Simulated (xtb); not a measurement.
xtb input (GFN1-xTB):

```bash
xtb mol.xyz --gfn 1 --opt tight --chrg 0 --uhf 0
```
mol.xyz:
```
10

H      0.02111205    -0.00143336     2.12185248
N      0.01112652    -0.00075541     1.11826362
C      0.00946073     1.12191629     0.33153769
C     -0.00287711    -1.12236327     0.33014438
C     -0.00584339     0.71143788    -0.97956154
C     -0.01365831    -0.71011385    -0.98044408
H      0.01917266     2.10750118     0.76352653
H     -0.00400481    -2.10853097     0.76090912
H     -0.01087228     1.35755136    -1.84125406
H     -0.02578477    -1.35506260    -1.84293812
```

Output:

```
-----------------------------------------------------------
     |                   =====================                   |
     |                           x T B                           |
     |                   =====================                   |
     |                         S. Grimme                         |
     |          Mulliken Center for Theoretical Chemistry        |
     |                    University of Bonn                     |
      -----------------------------------------------------------

   xtb is free software: you can redistribute it and/or modify it under
   the terms of the GNU Lesser General Public License as published by
   the Free Software Foundation, either version 3 of the License, or
   (at your option) any later version.

   xtb is distributed in the hope that it will be useful,
   but WITHOUT ANY WARRANTY; without even the implied warranty of
   MERCHANTABILITY or FITNESS FOR A PARTICULAR PURPOSE.  See the
   GNU Lesser General Public License for more details.

   Cite this work as:
   * C. Bannwarth, E. Caldeweyher, S. Ehlert, A. Hansen, P. Pracht,
     J. Seibert, S. Spicher, S. Grimme, WIREs Comput. Mol. Sci., 2020, 11,
     e01493. DOI: 10.1002/wcms.1493

   for GFN2-xTB:
   * C. Bannwarth, S. Ehlert and S. Grimme., J. Chem. Theory Comput., 2019,
     15, 1652-1671. DOI: 10.1021/acs.jctc.8b01176
   for GFN1-xTB:
   * S. Grimme, C. Bannwarth, P. Shushkov, J. Chem. Theory Comput., 2017,
     13, 1989-2009. DOI: 10.1021/acs.jctc.7b00118
   for GFN0-xTB:
   * P. Pracht, E. Caldeweyher, S. Ehlert, S. Grimme, ChemRxiv, 2019, preprint.
     DOI: 10.26434/chemrxiv.8326202.v1
   for GFN-FF:
   * S. Spicher and S. Grimme, Angew. Chem. Int. Ed., 2020, 59, 15665-15673.
     DOI: 10.1002/anie.202004239

   for ALPB and GBSA implicit solvation:
   * S. Ehlert, M. Stahn, S. Spicher, S. Grimme, J. Chem. Theory Comput.,
     2021, 17, 4250-4261. DOI: 10.1021/acs.jctc.1c00471

   for ddCOSMO and CPCM-X implicit solvation:
   * M. Stahn, S. Ehlert, S. Grimme, J. Phys. Chem. A,
     2023, XX, XXXX-XXXX. DOI: 10.1021/acs.jpca.3c04382

   for DFT-D4:
   * E. Caldeweyher, C. Bannwarth and S. Grimme, J. Chem. Phys., 2017,
     147, 034112. DOI: 10.1063/1.4993215
   * E. Caldeweyher, S. Ehlert, A. Hansen, H. Neugebauer, S. Spicher,
     C. Bannwarth and S. Grimme, J. Chem. Phys., 2019, 150, 154122.
     DOI: 10.1063/1.5090222
   * E. Caldeweyher, J.-M. Mewes, S. Ehlert and S. Grimme, Phys. Chem. Chem. Phys.
     2020, 22, 8499-8512. DOI: 10.1039/D0CP00502A

   for sTDA-xTB:
   * S. Grimme and C. Bannwarth, J. Chem. Phys., 2016, 145, 054103.
     DOI: 10.1063/1.4959605

   in the mass-spec context:
   * V. Asgeirsson, C. Bauer and S. Grimme, Chem. Sci., 2017, 8, 4879.
[...]
         3        2.0000           -0.6346183             -17.2688
         4        2.0000           -0.5930084             -16.1366
         5        2.0000           -0.5860116             -15.9462
         6        2.0000           -0.5787102             -15.7475
         7        2.0000           -0.5220892             -14.2068
         8        2.0000           -0.5113237             -13.9138
         9        2.0000           -0.5107480             -13.8982
        10        2.0000           -0.4858399             -13.2204
        11        2.0000           -0.4794176             -13.0456
        12        2.0000           -0.4146798             -11.2840
        13        2.0000           -0.3954501             -10.7607 (HOMO)
        14                         -0.2171008              -5.9076 (LUMO)
        15                         -0.1713991              -4.6640
        16                         -0.1184892              -3.2243
        17                         -0.0969739              -2.6388
        18                         -0.0831773              -2.2634
        19                         -0.0752998              -2.0490
        20                         -0.0666173              -1.8128
        21                          0.1693426               4.6080
        22                          0.2245276               6.1097
        23                          0.2294281               6.2431
        24                          0.2458711               6.6905
       ...                                ...                  ...
        30                          0.7239696              19.7002
      -------------------------------------------------------------
                  HL-Gap            0.1783493 Eh            4.8531 eV
             Fermi-level           -0.3062755 Eh           -8.3342 eV

  Mulliken/CM5 charges         n(s)   n(p)   n(d)
     1H     0.22214  0.41560   0.778  0.000  0.000
     2N    -0.24519 -0.61310   1.420  3.825  0.000
     3C     0.05039  0.06426   1.010  2.940  0.000
     4C     0.05039  0.06426   1.010  2.940  0.000
     5C    -0.08439 -0.13102   1.044  3.040  0.000
     6C    -0.08439 -0.13102   1.044  3.040  0.000
     7H     0.02174  0.08559   0.978  0.000  0.000
     8H     0.02174  0.08559   0.978  0.000  0.000
     9H     0.02379  0.07992   0.976  0.000  0.000
    10H     0.02379  0.07992   0.976  0.000  0.000

Wiberg/Mayer (AO) data.
largest (>0.10) Wiberg bond orders for each atom

 ---------------------------------------------------------------------------
     #   Z sym  total        # sym  WBO       # sym  WBO       # sym  WBO
 ---------------------------------------------------------------------------
     1   1 H    0.956 --     2 N    0.918
     2   7 N    3.479 --     4 C    1.199     3 C    1.199     1 H    0.918
     3   6 C    3.924 --     5 C    1.569     2 N    1.199     7 H    0.977
                             4 C    0.132
     4   6 C    3.924 --     6 C    1.569     2 N    1.199     8 H    0.977
                             3 C    0.132
     5   6 C    3.984 --     3 C    1.569     6 C    1.323     9 H    0.979
     6   6 C    3.984 --     4 C    1.569     5 C    1.323    10 H    0.979
     7   1 H    0.999 --     3 C    0.977
     8   1 H    0.999 --     4 C    0.977
     9   1 H    1.001 --     5 C    0.979
    10   1 H    1.001 --     6 C    0.979
 ---------------------------------------------------------------------------

Topologies differ in total number of bonds
Writing topology from bond orders to xtbtopo.mol

 dipole moment from electron density (au)
     X       Y       Z
   0.0099  -0.0007   0.9948  total (Debye):    2.529

           -------------------------------------------------
          |                Geometry Summary                 |
           -------------------------------------------------

      molecular mass/u    :       67.0893506
   center of mass at/Å    :        0.0000093      -0.0000006       0.0009309
  moments of inertia/u·Å² :        0.5453582E+02   0.5555673E+02   0.1100925E+03
rotational constants/cm⁻¹ :        0.3091112E+00   0.3034310E+00   0.1531224E+00

 * 10 selected distances

     #   Z          #   Z                                           value/Å
     1   1 H        2   7 N                                       1.0062949 (min)
     2   7 N        3   6 C                                       1.3641822
     2   7 N        4   6 C                                       1.3641822
     3   6 C        5   6 C                                       1.3703382
     4   6 C        6   6 C                                       1.3703382
     5   6 C        6   6 C                                       1.4151479 (max)
     3   6 C        7   1 H                                       1.0783293
     4   6 C        8   1 H                                       1.0783293
     5   6 C        9   1 H                                       1.0781064
     6   6 C       10   1 H                                       1.0781064

 * 4 distinct bonds (by element types)
Note: The following floating-point exceptions are signalling: IEEE_DENORMAL
normal termination of xtb

   Z      Z             #   av. dist./Å        max./Å        min./Å
   1 H    6 C           4     1.0782179     1.0783293     1.0781064
   6 C    6 C           3     1.3852748     1.4151479     1.3703382
   1 H    7 N           1     1.0062949     1.0062949     1.0062949
   6 C    7 N           2     1.3641822     1.3641822     1.3641822

optimized geometry written to: xtbopt.xyz

           -------------------------------------------------
          | TOTAL ENERGY              -14.326726868018 Eh   |
          | GRADIENT NORM               0.000118401328 Eh/α |
          | HOMO-LUMO GAP               4.853131501340 eV   |
           -------------------------------------------------

------------------------------------------------------------------------
------------------------------------------------------------------------
 total:
 SCF:
 ANC optimizer:
```
